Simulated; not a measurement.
**AlSiH (singlet): correlated methods under varied settings at distance Si1–Al2 = 3.191 Å**

Aim: run AlSiH (singlet) at one geometry under a spread of methods and options, and see what each costs and gives.

The runs use an electronic-structure code, Gaussian basis; the settings change from run to run.

22 further runs of the same task are left out: 4 for a known fault of the program, 1 for a mislabelled method, 12 that didn't finish, 5 set aside as unsound or not needed.

## 1. The geometry

The geometry derives from a PBE0/def2-TZVP stationary point (not a proven minimum). One bond is set to the value named and the two fragments are kept rigid.

3 atoms, charge 0, spin multiplicity 1.

Atoms are counted from 1 here; the program's logs count them from 0.

Bond lengths: Si1–H3 1.545 Å.

## 2. MP2 on RHF/6-31G

Contents of in.yaml:

```yaml
crystal:
  periodic: [false, false, false]
  atoms:
    - {symbol: Si, position_ang: [0.000000, -0.073965, 1.539575]}
    - {symbol: Al, position_ang: [0.000000, 0.022935, -1.649953]}
    - {symbol: H, position_ang: [0.000000, 1.447058, 1.268464]}
basis:
  gaussian: {orbitals: 6-31G}
magnetization: {spin_polarized: false}
correlation: {method: mp2, electrons: valence}
```

The run is started by

```sh
$ dft run in.yaml --threads 1 --pin off --events-out ev --progress --plain --max-ram 2393MiB
```

The log of the run:

```text
Functional definition: HF
  name "HF"
  cite "Fock, Z. Phys. 61, 126 (1930) doi:10.1007/BF01340294"
  parent pbe
  exchange = exact_x
  correlation = 0
310 factors; integrals over basis functions are off by at most 2.1e-4 eV
mean field evaluation 1: about -14455.7848 eV, gradient 6.2e0 eV
mean field evaluation 2: about -14455.7853 eV, gradient 6.2e0 eV
mean field evaluation 4: about -14456.1947 eV, gradient 7.9e-1 eV
mean field evaluation 8: about -14456.2046 eV, gradient 7.1e-4 eV
mean field evaluation 16: about -14454.6252 eV, gradient 4.0e0 eV
mean field evaluation 32: about -14454.8521 eV, gradient 8.0e-4 eV
mean field evaluation 64: about -14456.0714 eV, gradient 1.7e0 eV
mean field evaluation 96: about -14454.8521 eV, gradient 1.4e-3 eV
mean field -14456.20457585 eV, -531.2557193951 hartree, gradient 3.7e-6 eV, S^2 0.000000; 10 other end points of the search recorded, 0 dependent functions left out; unrestricted orbitals would lower it
10 core orbitals not correlated: weight in the atoms' cores, before any rotation towards them, 1.000 or more for the frozen orbitals, at most 0.000 for the correlated occupied ones
reference -14456.20457585 eV, -531.2557193951 hartree; 4, 4 occupied and 14, 14 virtual orbitals, 310 factors
second order -1.81544115 eV of doubles, -0.00000000 eV of singles
Total energy: -14458.02001700 eV, -531.3224356270 hartree
```

Run time: 0.27 s. Hardware: 1 thread of AMD EPYC 9R45, shared host.

## 3. BCCD on RHF/6-31G*

in.yaml, as its differences from that of step 2:

```diff
@@ -7,4 +7,7 @@
 basis:
-  gaussian: {orbitals: 6-31G}
+  gaussian: {orbitals: "6-31G*"}
 magnetization: {spin_polarized: false}
-correlation: {method: mp2, electrons: valence}
+correlation: {method: bccd, electrons: outside_noble_gas}
+accuracy: high
+scf: {omitted_lower_state_checks: [cluster_reference]}
+output: {forces: true}
```

Launched as before.

The log of the run:

```text
Functional definition: HF
  name "HF"
  cite "Fock, Z. Phys. 61, 126 (1930) doi:10.1007/BF01340294"
  parent pbe
  exchange = exact_x
  correlation = 0
these checks for a lower state are left out or cut short: cluster_reference
709 factors; integrals over basis functions are off by at most 3.6e-9 eV
mean field evaluation 1: about -14456.2349 eV, gradient 7.2e0 eV
mean field evaluation 2: about -14456.2368 eV, gradient 7.2e0 eV
mean field evaluation 4: about -14456.7490 eV, gradient 1.0e0 eV
mean field evaluation 8: about -14456.7632 eV, gradient 1.7e-3 eV
mean field evaluation 16: about -14442.2823 eV, gradient 2.1e1 eV
mean field evaluation 32: about -14455.1378 eV, gradient 3.1e0 eV
mean field evaluation 64: about -14455.3200 eV, gradient 1.6e-8 eV
mean field evaluation 96: about -14455.3200 eV, gradient 3.1e-5 eV
mean field -14456.76321188 eV, -531.2762488905 hartree, gradient 2.2e-8 eV, S^2 0.000000; 7 other end points of the search recorded, 0 dependent functions left out; unrestricted orbitals would lower it
10 core orbitals not correlated: weight in the atoms' cores, before any rotation towards them, 1.000 or more for the frozen orbitals, at most 0.000 for the correlated occupied ones
reference -14456.76321188 eV, -531.2762488905 hartree; 4, 4 occupied and 26, 26 virtual orbitals, 709 factors
second order -2.86139605 eV of doubles, -0.00000000 eV of singles
cycle   1  -3.52080058 eV  change   -6.6e-1 eV  update   9.5e-2
cycle   2  -3.88269768 eV  change   -3.6e-1 eV  update   4.5e-2
cycle   3  -3.90845316 eV  change   -2.6e-2 eV  update   1.4e-2
cycle   4  -3.90910307 eV  change   -6.5e-4 eV  update   6.1e-3
cycle   5  -3.91080813 eV  change   -1.7e-3 eV  update   3.1e-3
cycle   6  -3.91015398 eV  change    6.5e-4 eV  update   2.0e-3
cycle   7  -3.90985869 eV  change    3.0e-4 eV  update   1.2e-3
cycle   8  -3.91082320 eV  change   -9.6e-4 eV  update   6.3e-4
cycle   9  -3.91069432 eV  change    1.3e-4 eV  update   2.4e-4
cycle  10  -3.91061112 eV  change    8.3e-5 eV  update   8.7e-5
cycle  11  -3.91059160 eV  change    2.0e-5 eV  update   4.0e-5
cycle  12  -3.91059171 eV  change   -1.1e-7 eV  update   1.7e-5
cycle  13  -3.91059499 eV  change   -3.3e-6 eV  update   7.8e-6
cycle  14  -3.91058891 eV  change    6.1e-6 eV  update   4.3e-6
cycle  15  -3.91058754 eV  change    1.4e-6 eV  update   2.4e-6
cycle  16  -3.91058902 eV  change   -1.5e-6 eV  update   1.6e-6
cycle  17  -3.91059023 eV  change   -1.2e-6 eV  update   9.4e-7
cycle  18  -3.91059007 eV  change    1.6e-7 eV  update   5.3e-7
cycle  19  -3.91058939 eV  change    6.8e-7 eV  update   3.0e-7
cycle  20  -3.91058917 eV  change    2.3e-7 eV  update   1.6e-7
cycle  21  -3.91058925 eV  change   -8.0e-8 eV  update   8.8e-8
cycle  22  -3.91058932 eV  change   -7.1e-8 eV  update   4.7e-8
cycle  23  -3.91058933 eV  change   -8.9e-9 eV  update   5.9e-8
cycle  24  -3.91058925 eV  change    7.8e-8 eV  update   2.5e-7
cycle  25  -3.91058927 eV  change   -1.7e-8 eV  update   1.5e-7
cycle  26  -3.91058929 eV  change   -2.4e-8 eV  update   7.8e-8
cycle  27  -3.91058929 eV  change    5.4e-9 eV  update   4.2e-8
cycle  28  -3.91058927 eV  change    1.4e-8 eV  update   2.5e-8
cycle  29  -3.91058927 eV  change    4.2e-9 eV  update   1.3e-8
cycle  30  -3.91058927 eV  change   -2.3e-9 eV  update   4.1e-9
cycle  31  -3.91058927 eV  change   -2.7e-9 eV  update   3.0e-9
cycle  32  -3.91058927 eV  change  -2.8e-10 eV  update   1.5e-9
cycle  33  -3.91058927 eV  change   3.7e-10 eV  update  5.5e-10
the calculation of the forces begins
Total energy: -14460.67380115 eV, -531.4199603956 hartree
Atom 0 at     0.000000    -0.073965     1.539575 Å, force    -0.000000     0.060629    -1.140492 eV/Å
Atom 1 at     0.000000     0.022935    -1.649953 Å, force     0.000000    -0.103398     0.994660 eV/Å
Atom 2 at     0.000000     1.447058     1.268464 Å, force     0.000000     0.042769     0.145832 eV/Å
Dipole moment:    -0.000000     0.031029    -0.339851 e Å
Checks for a lower state left out: cluster_reference
```

Run time: 1.5 s. Hardware: 1 thread of AMD EPYC 9R45, shared host.

From the report: correlation -3.9106 eV; largest double amplitude 0.17.

## 4. CCSD(T) on RHF/cc-pVDZ

Contents of in.yaml:

```yaml
crystal:
  periodic: [false, false, false]
  atoms:
    - {symbol: Si, position_ang: [0.000000, -0.073965, 1.539575]}
    - {symbol: Al, position_ang: [0.000000, 0.022935, -1.649953]}
    - {symbol: H, position_ang: [0.000000, 1.447058, 1.268464]}
basis:
  gaussian: {orbitals: cc-pVDZ}
magnetization: {spin_polarized: false}
correlation: {method: ccsd_t, electrons: valence, diis_vectors: 12}
```

Same command.

The log of the run:

```text
Functional definition: HF
  name "HF"
  cite "Fock, Z. Phys. 61, 126 (1930) doi:10.1007/BF01340294"
  parent pbe
  exchange = exact_x
  correlation = 0
411 factors; integrals over basis functions are off by at most 1.3e-3 eV
mean field evaluation 1: about -14457.2123 eV, gradient 7.4e0 eV
mean field evaluation 2: about -14457.2136 eV, gradient 7.4e0 eV
mean field evaluation 4: about -14457.7536 eV, gradient 1.0e0 eV
mean field evaluation 8: about -14457.7692 eV, gradient 1.4e-3 eV
mean field evaluation 16: about -14432.8138 eV, gradient 3.6e1 eV
mean field evaluation 32: about -14454.4927 eV, gradient 1.4e1 eV
mean field evaluation 64: about -14456.4167 eV, gradient 8.9e-1 eV
mean field evaluation 96: about -14456.2925 eV, gradient 4.6e-2 eV
mean field evaluation 128: about -14451.9855 eV, gradient 7.8e0 eV
mean field evaluation 160: about -14429.1685 eV, gradient 3.6e1 eV
mean field evaluation 192: about -14456.2925 eV, gradient 8.8e-3 eV
mean field evaluation 224: about -14449.8609 eV, gradient 2.6e-2 eV
mean field evaluation 256: about -14453.8573 eV, gradient 2.4e0 eV
mean field -14457.76916772 eV, -531.3132170858 hartree, gradient 3.9e-6 eV, S^2 0.000000; 9 other end points of the search recorded, 0 dependent functions left out; unrestricted orbitals would lower it
determinant -14457.76916772 eV, -531.3132170858 hartree, with singles and doubles -14462.22661591 eV, -531.4770252852 hartree
determinant -14456.29249886 eV, -531.2589505062 hartree, with singles and doubles -14461.30051563 eV, -531.4429917278 hartree
10 core orbitals not correlated: weight in the atoms' cores, before any rotation towards them, 1.000 or more for the frozen orbitals, at most 0.000 for the correlated occupied ones
reference -14457.76916772 eV, -531.3132170858 hartree; 4, 4 occupied and 27, 27 virtual orbitals, 411 factors
second order -3.32855166 eV of doubles, -0.00000000 eV of singles
cycle   1  -4.45718038 eV  change    2.7e-4 eV  update   1.9e-3
cycle   2  -4.45674517 eV  change    4.4e-4 eV  update   1.5e-3
cycle   3  -4.45643065 eV  change    3.1e-4 eV  update   8.9e-4
cycle   4  -4.45677567 eV  change   -3.5e-4 eV  update   3.5e-4
cycle   5  -4.45714079 eV  change   -3.7e-4 eV  update   1.0e-4
cycle   6  -4.45726179 eV  change   -1.2e-4 eV  update   4.2e-5
cycle   7  -4.45723134 eV  change    3.0e-5 eV  update   2.1e-5
cycle   8  -4.45720720 eV  change    2.4e-5 eV  update   9.8e-6
cycle   9  -4.45720560 eV  change    1.6e-6 eV  update   5.1e-6
perturbative correction -0.15387569 eV, -0.0056548272 hartree
Total energy: -14462.38024901 eV, -531.4826711975 hartree
```

Wall time 0.66 s (1 thread of AMD EPYC 9R45, shared host).

From the report: correlation -4.6111 eV; T1 0.020; largest double amplitude 0.16.

## 5. HF/6-31G*

Contents of in.yaml:

```yaml
crystal:
  periodic: [false, false, false]
  atoms:
    - {symbol: Si, position_ang: [0.000000, -0.073965, 1.539575]}
    - {symbol: Al, position_ang: [0.000000, 0.022935, -1.649953]}
    - {symbol: H, position_ang: [0.000000, 1.447058, 1.268464]}
basis:
  gaussian: {orbitals: "6-31G*"}
magnetization: {spin_polarized: true, initial_magnetization: 0}
hamiltonian: {xc: hf}
output: {forces: true, orbitals: {seedname: orbitals}}
```

Launched as before.

The log of the run:

```text
Functional definition: HF
  name "HF"
  cite "Fock, Z. Phys. 61, 126 (1930) doi:10.1007/BF01340294"
  parent pbe
  exchange = exact_x
  correlation = 0
362 factors; integrals over basis functions are off by at most 1.0e-3 eV
mean field evaluation 1: about -14456.2266 eV, gradient 5.1e0 eV
mean field evaluation 2: about -14456.2368 eV, gradient 5.1e0 eV
mean field evaluation 4: about -14456.7486 eV, gradient 7.1e-1 eV
mean field evaluation 8: about -14456.7632 eV, gradient 1.1e-3 eV
mean field evaluation 16: about -14456.7841 eV, gradient 4.0e-1 eV
mean field evaluation 32: about -14457.1291 eV, gradient 1.7e-1 eV
mean field evaluation 64: about -14457.1345 eV, gradient 3.8e-1 eV
mean field evaluation 96: about -14457.1513 eV, gradient 8.3e-4 eV
mean field evaluation 128: about -14457.1382 eV, gradient 3.1e-2 eV
mean field evaluation 160: about -14457.1471 eV, gradient 1.8e-1 eV
mean field evaluation 192: about -14456.6785 eV, gradient 2.0e0 eV
mean field evaluation 224: about -14456.8147 eV, gradient 7.9e-1 eV
mean field evaluation 256: about -14457.0772 eV, gradient 1.0e0 eV
mean field evaluation 288: about -14457.1282 eV, gradient 3.5e-1 eV
mean field evaluation 320: about -14456.7619 eV, gradient 1.8e-1 eV
mean field evaluation 352: about -14456.7904 eV, gradient 8.3e-3 eV
mean field evaluation 384: about -14456.7632 eV, gradient 1.8e-6 eV
mean field evaluation 416: about -14457.1234 eV, gradient 2.5e-1 eV
mean field evaluation 448: about -14456.7746 eV, gradient 6.1e-2 eV
mean field -14457.15126386 eV, -531.2905095379 hartree, gradient 7.3e-9 eV, S^2 1.078878; 13 other end points of the search recorded, 0 dependent functions left out
the calculation of the forces begins
reference -14457.15126386 eV, -531.2905095379 hartree; 14, 14 occupied and 26, 26 virtual orbitals, 362 factors
Total energy: -14457.15126386 eV, -531.2905095379 hartree
Atom 0 at     0.000000    -0.073965     1.539575 Å, force    -0.000000     0.354672    -1.131529 eV/Å
Atom 1 at     0.000000     0.022935    -1.649953 Å, force    -0.000000    -0.105519     0.924765 eV/Å
Atom 2 at     0.000000     1.447058     1.268464 Å, force     0.000000    -0.249153     0.206765 eV/Å
Dipole moment:     0.000000     0.039133    -0.781492 e Å
```

Wall time 1.4 s (1 thread of AMD EPYC 9R45, shared host).

From the report: ⟨S²⟩ of the determinant 1.079 (pure singlet: 0.00). The determinant is far from a pure spin state, so its energy mixes those of several spin states (harmless only where they are near-degenerate, as at dissociation).

## 6. NEVPT2(6,7)/6-31G*

Contents of in.yaml:

```yaml
crystal:
  periodic: [false, false, false]
  atoms:
    - {symbol: Si, position_ang: [0.000000, -0.073965, 1.539575]}
    - {symbol: Al, position_ang: [0.000000, 0.022935, -1.649953]}
    - {symbol: H, position_ang: [0.000000, 1.447058, 1.268464]}
basis:
  gaussian: {orbitals: "6-31G*"}
hamiltonian: {pseudopotentials: {relativity: none}}
correlation: {method: sc_nevpt2, electrons: outside_noble_gas, active_space: {window: {electrons: 6, orbitals: 7}}}
accuracy: high
```

The command is unchanged.

The log of the run:

```text
Functional definition: HF
  name "HF"
  cite "Fock, Z. Phys. 61, 126 (1930) doi:10.1007/BF01340294"
  parent pbe
  exchange = exact_x
  correlation = 0
709 factors; integrals over basis functions are off by at most 3.6e-9 eV
mean field evaluation 1: about -14456.2349 eV, gradient 7.2e0 eV
mean field evaluation 2: about -14456.2368 eV, gradient 7.2e0 eV
mean field evaluation 4: about -14456.7490 eV, gradient 1.0e0 eV
mean field evaluation 8: about -14456.7632 eV, gradient 1.7e-3 eV
mean field evaluation 16: about -14442.2823 eV, gradient 2.1e1 eV
mean field evaluation 32: about -14455.1378 eV, gradient 3.1e0 eV
mean field evaluation 64: about -14455.3200 eV, gradient 1.6e-8 eV
mean field evaluation 96: about -14455.3200 eV, gradient 3.1e-5 eV
mean field -14456.76321188 eV, -531.2762488905 hartree, gradient 2.2e-8 eV, S^2 0.000000; 7 other end points of the search recorded, 0 dependent functions left out; unrestricted orbitals would lower it
reference -14456.76321188 eV, -531.2762488905 hartree; 14, 14 occupied and 26, 26 virtual orbitals, 709 factors
state -14458.47017525 eV, -531.3389786372 hartree
state -14458.47017525 eV, -531.3389786372 hartree; corrected -14460.15197232 eV, -531.4007835396 hartree
state -14458.37558334 eV, -531.3355024488 hartree
state -14458.37558334 eV, -531.3355024488 hartree; corrected -14460.01084791 eV, -531.3955973134 hartree
state -14458.47017525 eV, -531.3389786372 hartree; corrected -14460.15197232 eV, -531.4007835396 hartree
1 active orbitals were swapped for others, from the solution at -14458.37541121 eV, -531.3354961230 hartree to that at -14458.47001885 eV, -531.3389728899 hartree; typed "places" are swapped only where nearly empty or full, and so, without "given_window_search", are "orbital_numbers", "shells" and a window whose orbitals a file names under [Active]
Total energy: -14460.15197232 eV, -531.4007835396 hartree
```

It took 4.7 s on 1 thread of AMD EPYC 9R45, shared host.

From the report: 625 determinants; active occupations 1.95, 1.92, 1.87, 0.09, 0.06, 0.05, 0.05.

## 7. The runs in one table

| level | correlated | functions | energy (eV) | time |
| --- | --- | --- | --- | --- |
| MP2 on RHF/6-31G | valence | 28 | -14458.0200 | 0.27 s |
| BCCD on RHF/6-31G* | outside noble gas | 40 | -14460.6738 | 1.5 s |
| CCSD(T) on RHF/cc-pVDZ | valence | 41 | -14462.3802 | 0.66 s |
| HF/6-31G* |  | 40 | -14457.1513 | 1.4 s |
| NEVPT2(6,7)/6-31G* | outside noble gas | 40 | -14460.1520 | 4.7 s |

## 8. Outcome

| quantity | value |
| --- | --- |
| runs | 5 |
| quickest | MP2 on RHF/6-31G, 0.27 s |
| slowest | NEVPT2(6,7)/6-31G*, 4.7 s |

What this shows: Total energies in different bases, with other cores or another treatment of relativity can't be set against each other. NEVPT2(6,7)/6-31G* took 17 times as long as MP2 on RHF/6-31G; the jobs differ in more than the method.
